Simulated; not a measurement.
# Si2C (triplet): PBE, BLYP, r2SCAN, B97M-V, PBE0, B3LYP over vertical spin and charge gaps, def2-QZVPP

How well do these functionals follow the top wave-function level for Si2C (triplet) over vertical spin and charge gaps?

Program: an electronic-structure code, Gaussian basis. Level of theory: def2-QZVPP, all electrons in the functionals. These are calculated values, not measurements.

The runs, in order: PBE, BLYP, r2SCAN, B97M-V, PBE0, B3LYP, at charge 0, triplet; charge 0, singlet; charge 0, quintet; charge 1, doublet; charge 1, quartet.

2 further runs of the same task are left out: 2 set aside as unsound or not needed.

## 1. What is computed

The geometry is a PBE0/def2-TZVP stationary point (not a proven minimum).

3 atoms, charge 0, spin multiplicity 3.

Atoms are counted from 1 here; the program's logs count them from 0.

Bond lengths: C1–Si2 1.825 Å, C1–Si3 1.757 Å, Si2–Si3 2.287 Å. Angles: Si2–C1–Si3 79.3°, C1–Si2–Si3 49.0°, C1–Si3–Si2 51.6°.

No dispersion term is added; B97M-V holds VV10 nonlocal correlation. B3LYP takes the VWN-RPA correlation.

The geometry shown and the zero of energy belong to the point charge 0, triplet. The yardstick, UCCSD(T), and other wave-function levels (R restricted, U unrestricted, valence and pair active spaces) come from earlier runs.

## 2. PBE, charge 0, triplet

File in.yaml:

```yaml
crystal:
  periodic: [false, false, false]
  atoms:
    - {symbol: C, position_ang: [0.000000, -1.134324, -0.058627]}
    - {symbol: Si, position_ang: [0.000000, 0.227422, 1.155842]}
    - {symbol: Si, position_ang: [0.000000, 0.257669, -1.130771]}
basis:
  gaussian: {orbitals: "def2-QZVPP.json"}
magnetization: {spin_polarized: true, initial_magnetization: 2}
hamiltonian: {xc: {name: PBE}}
output: {orbitals: {seedname: orbitals}}
```

Command:

```bash
dft run in.yaml --threads 1 --pin off --events-out ev --progress --plain --max-ram 2393MiB
```

Log, cut to the lines that bear on the results:

```text
Functional definition: PBE
  name "PBE"
  cite "Perdew, Burke & Ernzerhof, Phys. Rev. Lett. 77, 3865 (1996) doi:10.1103/PhysRevLett.77.3865"
  parent pbe
[...]
873 factors; their error is unknown
[...]
mean field -16779.04236649 eV, -616.6184337252 hartree, gradient 1.4e-5 eV, S^2 2.007146; 10 other end points of the search recorded, 0 dependent functions left out
reference -16779.04240093 eV, -616.6184349907 hartree; 18, 16 occupied and 179, 181 virtual orbitals, 873 factors
Total energy: -16779.04240093 eV, -616.6184349907 hartree
```

Wall time 38 s (1 thread of Arm Neoverse V1, shared host); peak memory 0.48 GiB.

From the report: ⟨S²⟩ of the determinant 2.007 (pure triplet: 2.00).

## 3. PBE, charge 0, singlet

in.yaml: that of step 2 with these lines changed.

```diff
@@ -8,3 +8,3 @@
   gaussian: {orbitals: "def2-QZVPP.json"}
-magnetization: {spin_polarized: true, initial_magnetization: 2}
+magnetization: {spin_polarized: true, initial_magnetization: 0}
 hamiltonian: {xc: {name: PBE}}
```

Same command.

Log, cut to the lines that bear on the results:

```text
Functional definition: PBE
  name "PBE"
  cite "Perdew, Burke & Ernzerhof, Phys. Rev. Lett. 77, 3865 (1996) doi:10.1103/PhysRevLett.77.3865"
  parent pbe
[...]
873 factors; their error is unknown
[...]
mean field -16779.97010623 eV, -616.6525275317 hartree, gradient 9.3e-6 eV, S^2 0.000000; 3 other end points of the search recorded, 0 dependent functions left out
reference -16779.97013897 eV, -616.6525287348 hartree; 17, 17 occupied and 180, 180 virtual orbitals, 873 factors
Total energy: -16779.97013897 eV, -616.6525287348 hartree
```

Run time: 14 s. Hardware: 1 thread of Arm Neoverse V1, shared host; peak memory 0.28 GiB.

From the report: ⟨S²⟩ of the determinant 0.000 (pure singlet: 0.00).

From charge 0, triplet: -0.928 eV.

## 4. PBE, charge 0, quintet

in.yaml: that of step 3 with these lines changed.

```diff
@@ -8,3 +8,3 @@
   gaussian: {orbitals: "def2-QZVPP.json"}
-magnetization: {spin_polarized: true, initial_magnetization: 0}
+magnetization: {spin_polarized: true, initial_magnetization: 4}
 hamiltonian: {xc: {name: PBE}}
```

Same command.

Log, cut to the lines that bear on the results:

```text
Functional definition: PBE
  name "PBE"
  cite "Perdew, Burke & Ernzerhof, Phys. Rev. Lett. 77, 3865 (1996) doi:10.1103/PhysRevLett.77.3865"
  parent pbe
[...]
873 factors; their error is unknown
[...]
mean field -16776.40905940 eV, -616.5216614744 hartree, gradient 2.0e-5 eV, S^2 6.012259; 9 other end points of the search recorded, 0 dependent functions left out
reference -16776.40909707 eV, -616.5216628587 hartree; 19, 15 occupied and 178, 182 virtual orbitals, 873 factors
Total energy: -16776.40909707 eV, -616.5216628587 hartree
```

Run time: 41 s. Hardware: 1 thread of Arm Neoverse V1, shared host; peak memory 0.47 GiB.

From the report: ⟨S²⟩ of the determinant 6.012 (pure quintet: 6.00).

From charge 0, triplet: +2.633 eV.

## 5. PBE, charge 1, doublet

in.yaml: that of step 4 with these lines changed.

```diff
@@ -8,3 +8,4 @@
   gaussian: {orbitals: "def2-QZVPP.json"}
-magnetization: {spin_polarized: true, initial_magnetization: 4}
+total_charge: 1
+magnetization: {spin_polarized: true, initial_magnetization: 1}
 hamiltonian: {xc: {name: PBE}}
```

Same command.

Log, cut to the lines that bear on the results:

```text
Functional definition: PBE
  name "PBE"
  cite "Perdew, Burke & Ernzerhof, Phys. Rev. Lett. 77, 3865 (1996) doi:10.1103/PhysRevLett.77.3865"
  parent pbe
[...]
873 factors; their error is unknown
[...]
mean field -16771.24678898 eV, -616.3319515358 hartree, gradient 2.4e-5 eV, S^2 0.773682; 8 other end points of the search recorded, 0 dependent functions left out
reference -16771.24682698 eV, -616.3319529320 hartree; 17, 16 occupied and 180, 181 virtual orbitals, 873 factors
Total energy: -16771.24682698 eV, -616.3319529320 hartree
```

Run time: 28 s. Hardware: 1 thread of Arm Neoverse V1, shared host; peak memory 0.47 GiB.

From the report: ⟨S²⟩ of the determinant 0.774 (pure doublet: 0.75).

From charge 0, triplet: +7.796 eV.

## 6. PBE, charge 1, quartet

in.yaml: that of step 5 with these lines changed.

```diff
@@ -9,3 +9,3 @@
 total_charge: 1
-magnetization: {spin_polarized: true, initial_magnetization: 1}
+magnetization: {spin_polarized: true, initial_magnetization: 3}
 hamiltonian: {xc: {name: PBE}}
```

The command is unchanged.

Log, cut to the lines that bear on the results:

```text
Functional definition: PBE
  name "PBE"
  cite "Perdew, Burke & Ernzerhof, Phys. Rev. Lett. 77, 3865 (1996) doi:10.1103/PhysRevLett.77.3865"
  parent pbe
[...]
873 factors; their error is unknown
[...]
mean field -16770.13575511 eV, -616.2911217941 hartree, gradient 3.1e-5 eV, S^2 3.759148; 5 other end points of the search recorded, 0 dependent functions left out
reference -16770.13579777 eV, -616.2911233618 hartree; 18, 15 occupied and 179, 182 virtual orbitals, 873 factors
Total energy: -16770.13579777 eV, -616.2911233618 hartree
```

Run time: 23 s. Hardware: 1 thread of Arm Neoverse V1, shared host; peak memory 0.4 GiB.

From the report: ⟨S²⟩ of the determinant 3.759 (pure quartet: 3.75).

From charge 0, triplet: +8.907 eV.

## 7. BLYP, charge 0, triplet

in.yaml: that of step 6 with these lines changed.

```diff
@@ -8,5 +8,3 @@
   gaussian: {orbitals: "def2-QZVPP.json"}
-total_charge: 1
-magnetization: {spin_polarized: true, initial_magnetization: 3}
-hamiltonian: {xc: {name: PBE}}
-output: {orbitals: {seedname: orbitals}}
+magnetization: {spin_polarized: true, initial_magnetization: 2}
+hamiltonian: {xc: {name: BLYP}}
```

Same command.

Log, cut to the lines that bear on the results:

```text
Functional definition: BLYP
  name "BLYP"
  cite "Becke, Phys. Rev. A 38, 3098 (1988) doi:10.1103/PhysRevA.38.3098"
  cite "Lee, Yang & Parr, Phys. Rev. B 37, 785 (1988) doi:10.1103/PhysRevB.37.785"
[...]
873 factors; their error is unknown
[...]
mean field -16788.22310976 eV, -616.9558198173 hartree, gradient 4.3e-5 eV, S^2 2.006712; 10 other end points of the search recorded, 0 dependent functions left out
reference -16788.22336731 eV, -616.9558292820 hartree; 18, 16 occupied and 179, 181 virtual orbitals, 873 factors
Total energy: -16788.22336731 eV, -616.9558292820 hartree
```

Wall time 39 s (1 thread of Arm Neoverse V1, shared host); peak memory 0.48 GiB.

From the report: ⟨S²⟩ of the determinant 2.007 (pure triplet: 2.00).

## 8. BLYP, charge 0, singlet

in.yaml: that of step 7 with these lines changed.

```diff
@@ -8,3 +8,3 @@
   gaussian: {orbitals: "def2-QZVPP.json"}
-magnetization: {spin_polarized: true, initial_magnetization: 2}
+magnetization: {spin_polarized: true, initial_magnetization: 0}
 hamiltonian: {xc: {name: BLYP}}
```

Launched as before.

Log, cut to the lines that bear on the results:

```text
Functional definition: BLYP
  name "BLYP"
  cite "Becke, Phys. Rev. A 38, 3098 (1988) doi:10.1103/PhysRevA.38.3098"
  cite "Lee, Yang & Parr, Phys. Rev. B 37, 785 (1988) doi:10.1103/PhysRevB.37.785"
[...]
873 factors; their error is unknown
[...]
mean field -16789.22642188 eV, -616.9926908575 hartree, gradient 2.6e-5 eV, S^2 0.000000; 3 other end points of the search recorded, 0 dependent functions left out
reference -16789.22667894 eV, -616.9927003045 hartree; 17, 17 occupied and 180, 180 virtual orbitals, 873 factors
Total energy: -16789.22667894 eV, -616.9927003045 hartree
```

Run time: 16 s. Hardware: 1 thread of Arm Neoverse V1, shared host; peak memory 0.27 GiB.

From the report: ⟨S²⟩ of the determinant 0.000 (pure singlet: 0.00).

From charge 0, triplet: -1.003 eV.

## 9. BLYP, charge 0, quintet

in.yaml: that of step 8 with these lines changed.

```diff
@@ -8,3 +8,3 @@
   gaussian: {orbitals: "def2-QZVPP.json"}
-magnetization: {spin_polarized: true, initial_magnetization: 0}
+magnetization: {spin_polarized: true, initial_magnetization: 4}
 hamiltonian: {xc: {name: BLYP}}
```

Launched as before.

Log, cut to the lines that bear on the results:

```text
Functional definition: BLYP
  name "BLYP"
  cite "Becke, Phys. Rev. A 38, 3098 (1988) doi:10.1103/PhysRevA.38.3098"
  cite "Lee, Yang & Parr, Phys. Rev. B 37, 785 (1988) doi:10.1103/PhysRevB.37.785"
[...]
873 factors; their error is unknown
[...]
mean field -16785.40103709 eV, -616.8521105596 hartree, gradient 8.8e-6 eV, S^2 6.007506; 9 other end points of the search recorded, 0 dependent functions left out
reference -16785.40129639 eV, -616.8521200886 hartree; 19, 15 occupied and 178, 182 virtual orbitals, 873 factors
Total energy: -16785.40129639 eV, -616.8521200886 hartree
```

Run time: 43 s. Hardware: 1 thread of Arm Neoverse V1, shared host; peak memory 0.47 GiB.

From the report: ⟨S²⟩ of the determinant 6.008 (pure quintet: 6.00).

From charge 0, triplet: +2.822 eV.

## 10. BLYP, charge 1, doublet

in.yaml: that of step 9 with these lines changed.

```diff
@@ -8,3 +8,4 @@
   gaussian: {orbitals: "def2-QZVPP.json"}
-magnetization: {spin_polarized: true, initial_magnetization: 4}
+total_charge: 1
+magnetization: {spin_polarized: true, initial_magnetization: 1}
 hamiltonian: {xc: {name: BLYP}}
```

Launched as before.

Log, cut to the lines that bear on the results:

```text
Functional definition: BLYP
  name "BLYP"
  cite "Becke, Phys. Rev. A 38, 3098 (1988) doi:10.1103/PhysRevA.38.3098"
  cite "Lee, Yang & Parr, Phys. Rev. B 37, 785 (1988) doi:10.1103/PhysRevB.37.785"
[...]
873 factors; their error is unknown
[...]
mean field -16780.65934673 eV, -616.6778566528 hartree, gradient 2.4e-5 eV, S^2 0.767101; 8 other end points of the search recorded, 0 dependent functions left out
reference -16780.65962656 eV, -616.6778669363 hartree; 17, 16 occupied and 180, 181 virtual orbitals, 873 factors
Total energy: -16780.65962656 eV, -616.6778669363 hartree
```

It took 35 s on 1 thread of Arm Neoverse V1, shared host; peak memory 0.48 GiB.

From the report: ⟨S²⟩ of the determinant 0.767 (pure doublet: 0.75).

From charge 0, triplet: +7.564 eV.

## 11. BLYP, charge 1, quartet

in.yaml: that of step 10 with these lines changed.

```diff
@@ -9,3 +9,3 @@
 total_charge: 1
-magnetization: {spin_polarized: true, initial_magnetization: 1}
+magnetization: {spin_polarized: true, initial_magnetization: 3}
 hamiltonian: {xc: {name: BLYP}}
```

Same command.

Log, cut to the lines that bear on the results:

```text
Functional definition: BLYP
  name "BLYP"
  cite "Becke, Phys. Rev. A 38, 3098 (1988) doi:10.1103/PhysRevA.38.3098"
  cite "Lee, Yang & Parr, Phys. Rev. B 37, 785 (1988) doi:10.1103/PhysRevB.37.785"
[...]
873 factors; their error is unknown
[...]
mean field -16779.41259436 eV, -616.6320393482 hartree, gradient 2.7e-5 eV, S^2 3.757461; 5 other end points of the search recorded, 0 dependent functions left out
reference -16779.41287777 eV, -616.6320497633 hartree; 18, 15 occupied and 179, 182 virtual orbitals, 873 factors
Total energy: -16779.41287777 eV, -616.6320497633 hartree
```

It took 25 s on 1 thread of Arm Neoverse V1, shared host; peak memory 0.41 GiB.

From the report: ⟨S²⟩ of the determinant 3.757 (pure quartet: 3.75).

From charge 0, triplet: +8.810 eV.

## 12. r2SCAN, charge 0, triplet

in.yaml: that of step 11 with these lines changed.

```diff
@@ -8,4 +8,3 @@
   gaussian: {orbitals: "def2-QZVPP.json"}
-total_charge: 1
-magnetization: {spin_polarized: true, initial_magnetization: 3}
-hamiltonian: {xc: {name: BLYP}}
+magnetization: {spin_polarized: true, initial_magnetization: 2}
+hamiltonian: {xc: {name: r2SCAN}}
```

Same command.

Log, cut to the lines that bear on the results:

```text
Functional definition: r2SCAN
  name "r2SCAN"
  cite "Furness, Kaplan, Ning, Perdew & Sun, J. Phys. Chem. Lett. 11, 8208 (2020) doi:10.1021/acs.jpclett.0c02405"
  cite "Furness, Kaplan, Ning, Perdew & Sun, J. Phys. Chem. Lett. 11, 9248 (2020) doi:10.1021/acs.jpclett.0c03077"
  parent r2scan
[...]
873 factors; their error is unknown
[...]
mean field -16786.05036490 eV, -616.8759729165 hartree, gradient 1.9e-5 eV, S^2 2.019239; 4 other end points of the search recorded, 0 dependent functions left out
reference -16786.05038090 eV, -616.8759735044 hartree; 18, 16 occupied and 179, 181 virtual orbitals, 873 factors
Total energy: -16786.05038090 eV, -616.8759735044 hartree
```

Wall time 40 s (1 thread of Arm Neoverse V1, shared host); peak memory 0.42 GiB.

From the report: ⟨S²⟩ of the determinant 2.019 (pure triplet: 2.00).

## 13. r2SCAN, charge 0, singlet

in.yaml: that of step 12 with these lines changed.

```diff
@@ -8,3 +8,3 @@
   gaussian: {orbitals: "def2-QZVPP.json"}
-magnetization: {spin_polarized: true, initial_magnetization: 2}
+magnetization: {spin_polarized: true, initial_magnetization: 0}
 hamiltonian: {xc: {name: r2SCAN}}
```

Same command.

Log, cut to the lines that bear on the results:

```text
Functional definition: r2SCAN
  name "r2SCAN"
  cite "Furness, Kaplan, Ning, Perdew & Sun, J. Phys. Chem. Lett. 11, 8208 (2020) doi:10.1021/acs.jpclett.0c02405"
  cite "Furness, Kaplan, Ning, Perdew & Sun, J. Phys. Chem. Lett. 11, 9248 (2020) doi:10.1021/acs.jpclett.0c03077"
  parent r2scan
[...]
873 factors; their error is unknown
[...]
mean field -16786.84557505 eV, -616.9051963503 hartree, gradient 6.9e-6 eV, S^2 0.050128; 8 other end points of the search recorded, 0 dependent functions left out
reference -16786.84559049 eV, -616.9051969181 hartree; 17, 17 occupied and 180, 180 virtual orbitals, 873 factors
Total energy: -16786.84559049 eV, -616.9051969181 hartree
```

Run time: 1.8 min. Hardware: 1 thread of Arm Neoverse V1, shared host; peak memory 0.52 GiB.

From the report: ⟨S²⟩ of the determinant 0.050 (pure singlet: 0.00).

From charge 0, triplet: -0.795 eV.

## 14. r2SCAN, charge 0, quintet

in.yaml: that of step 13 with these lines changed.

```diff
@@ -8,3 +8,3 @@
   gaussian: {orbitals: "def2-QZVPP.json"}
-magnetization: {spin_polarized: true, initial_magnetization: 0}
+magnetization: {spin_polarized: true, initial_magnetization: 4}
 hamiltonian: {xc: {name: r2SCAN}}
```

Same command.

Log, cut to the lines that bear on the results:

```text
Functional definition: r2SCAN
  name "r2SCAN"
  cite "Furness, Kaplan, Ning, Perdew & Sun, J. Phys. Chem. Lett. 11, 8208 (2020) doi:10.1021/acs.jpclett.0c02405"
  cite "Furness, Kaplan, Ning, Perdew & Sun, J. Phys. Chem. Lett. 11, 9248 (2020) doi:10.1021/acs.jpclett.0c03077"
  parent r2scan
[...]
873 factors; their error is unknown
[...]
mean field -16783.58272022 eV, -616.7852886472 hartree, gradient 1.6e-5 eV, S^2 6.025634; 8 other end points of the search recorded, 0 dependent functions left out
reference -16783.58273755 eV, -616.7852892841 hartree; 19, 15 occupied and 178, 182 virtual orbitals, 873 factors
Total energy: -16783.58273755 eV, -616.7852892841 hartree
```

Run time: 74 s. Hardware: 1 thread of Arm Neoverse V1, shared host; peak memory 0.5 GiB.

From the report: ⟨S²⟩ of the determinant 6.026 (pure quintet: 6.00).

From charge 0, triplet: +2.468 eV.

## 15. r2SCAN, charge 1, doublet

in.yaml: that of step 14 with these lines changed.

```diff
@@ -8,3 +8,4 @@
   gaussian: {orbitals: "def2-QZVPP.json"}
-magnetization: {spin_polarized: true, initial_magnetization: 4}
+total_charge: 1
+magnetization: {spin_polarized: true, initial_magnetization: 1}
 hamiltonian: {xc: {name: r2SCAN}}
```

Same command.

Log, cut to the lines that bear on the results:

```text
Functional definition: r2SCAN
  name "r2SCAN"
  cite "Furness, Kaplan, Ning, Perdew & Sun, J. Phys. Chem. Lett. 11, 8208 (2020) doi:10.1021/acs.jpclett.0c02405"
  cite "Furness, Kaplan, Ning, Perdew & Sun, J. Phys. Chem. Lett. 11, 9248 (2020) doi:10.1021/acs.jpclett.0c03077"
  parent r2scan
[...]
873 factors; their error is unknown
[...]
mean field -16778.13745404 eV, -616.5851788059 hartree, gradient 2.5e-5 eV, S^2 1.029343; 5 other end points of the search recorded, 0 dependent functions left out
reference -16778.13746956 eV, -616.5851793763 hartree; 17, 16 occupied and 180, 181 virtual orbitals, 873 factors
Total energy: -16778.13746956 eV, -616.5851793763 hartree
```

It took 40 s on 1 thread of Arm Neoverse V1, shared host; peak memory 0.42 GiB.

From the report: ⟨S²⟩ of the determinant 1.029 (pure doublet: 0.75).

From charge 0, triplet: +7.913 eV.

## 16. r2SCAN, charge 1, quartet

in.yaml: that of step 15 with these lines changed.

```diff
@@ -9,3 +9,3 @@
 total_charge: 1
-magnetization: {spin_polarized: true, initial_magnetization: 1}
+magnetization: {spin_polarized: true, initial_magnetization: 3}
 hamiltonian: {xc: {name: r2SCAN}}
```

Launched as before.

Log, cut to the lines that bear on the results:

```text
Functional definition: r2SCAN
  name "r2SCAN"
  cite "Furness, Kaplan, Ning, Perdew & Sun, J. Phys. Chem. Lett. 11, 8208 (2020) doi:10.1021/acs.jpclett.0c02405"
  cite "Furness, Kaplan, Ning, Perdew & Sun, J. Phys. Chem. Lett. 11, 9248 (2020) doi:10.1021/acs.jpclett.0c03077"
  parent r2scan
[...]
873 factors; their error is unknown
[...]
mean field -16777.25786222 eV, -616.5528544028 hartree, gradient 3.9e-5 eV, S^2 3.774196; 1 other end points of the search recorded, 0 dependent functions left out
reference -16777.25787939 eV, -616.5528550337 hartree; 18, 15 occupied and 179, 182 virtual orbitals, 873 factors
Total energy: -16777.25787939 eV, -616.5528550337 hartree
```

It took 20 s on 1 thread of Arm Neoverse V1, shared host; peak memory 0.29 GiB.

From the report: ⟨S²⟩ of the determinant 3.774 (pure quartet: 3.75).

From charge 0, triplet: +8.793 eV.

## 17. B97M-V, charge 0, triplet

in.yaml: that of step 16 with these lines changed.

```diff
@@ -8,4 +8,3 @@
   gaussian: {orbitals: "def2-QZVPP.json"}
-total_charge: 1
-magnetization: {spin_polarized: true, initial_magnetization: 3}
-hamiltonian: {xc: {name: r2SCAN}}
+magnetization: {spin_polarized: true, initial_magnetization: 2}
+hamiltonian: {xc: {name: B97M-V}}
```

Launched as before.

Log, cut to the lines that bear on the results:

```text
Functional definition: B97M-V
  name "B97M-V"
  cite "Mardirossian & Head-Gordon, J. Chem. Phys. 142, 074111 (2015) doi:10.1063/1.4907719"
  cite "Becke, J. Chem. Phys. 107, 8554 (1997) doi:10.1063/1.475007"
  cite "Vydrov & Van Voorhis, J. Chem. Phys. 133, 244103 (2010) doi:10.1063/1.3521275"
  # Of w^i u^j: cxij and so on, Table III.
[...]
  gx(w, u) = cx00 + cx01*u + cx02*u^2 + (cx10 + cx11*u)*w
[...]
  gos(w, u) = cos00 + cos01*u + cos03*u^3 + cos10*w + cos32*w^3*u^2
[...]
      + integral(e_c_pw_mod_opposite_spin*gos(b97_w_opposite, b97_u_opposite)) + vv10(b, c)
873 factors; their error is unknown
[...]
mean field -16784.06709511 eV, -616.8030890961 hartree, gradient 1.6e-5 eV, S^2 2.013301; 7 other end points of the search recorded, 0 dependent functions left out
reference -16784.06714498 eV, -616.8030909286 hartree; 18, 16 occupied and 179, 181 virtual orbitals, 873 factors
Total energy: -16784.06714498 eV, -616.8030909286 hartree
```

Wall time 96 s (1 thread of Arm Neoverse V1, shared host); peak memory 0.52 GiB.

From the report: ⟨S²⟩ of the determinant 2.013 (pure triplet: 2.00).

## 18. B97M-V, charge 0, singlet

in.yaml: that of step 17 with these lines changed.

```diff
@@ -8,3 +8,3 @@
   gaussian: {orbitals: "def2-QZVPP.json"}
-magnetization: {spin_polarized: true, initial_magnetization: 2}
+magnetization: {spin_polarized: true, initial_magnetization: 0}
 hamiltonian: {xc: {name: B97M-V}}
```

Same command.

Log, cut to the lines that bear on the results:

```text
Functional definition: B97M-V
  name "B97M-V"
  cite "Mardirossian & Head-Gordon, J. Chem. Phys. 142, 074111 (2015) doi:10.1063/1.4907719"
  cite "Becke, J. Chem. Phys. 107, 8554 (1997) doi:10.1063/1.475007"
  cite "Vydrov & Van Voorhis, J. Chem. Phys. 133, 244103 (2010) doi:10.1063/1.3521275"
  # Of w^i u^j: cxij and so on, Table III.
[...]
  gx(w, u) = cx00 + cx01*u + cx02*u^2 + (cx10 + cx11*u)*w
[...]
  gos(w, u) = cos00 + cos01*u + cos03*u^3 + cos10*w + cos32*w^3*u^2
[...]
      + integral(e_c_pw_mod_opposite_spin*gos(b97_w_opposite, b97_u_opposite)) + vv10(b, c)
873 factors; their error is unknown
[...]
mean field -16785.08372325 eV, -616.8404494909 hartree, gradient 2.8e-6 eV, S^2 0.000000; 3 other end points of the search recorded, 0 dependent functions left out
reference -16785.08377166 eV, -616.8404512702 hartree; 17, 17 occupied and 180, 180 virtual orbitals, 873 factors
Total energy: -16785.08377166 eV, -616.8404512702 hartree
```

Wall time 39 s (1 thread of Arm Neoverse V1, shared host); peak memory 0.36 GiB.

From the report: ⟨S²⟩ of the determinant 0.000 (pure singlet: 0.00).

From charge 0, triplet: -1.017 eV.

[end of part 1 of 2]
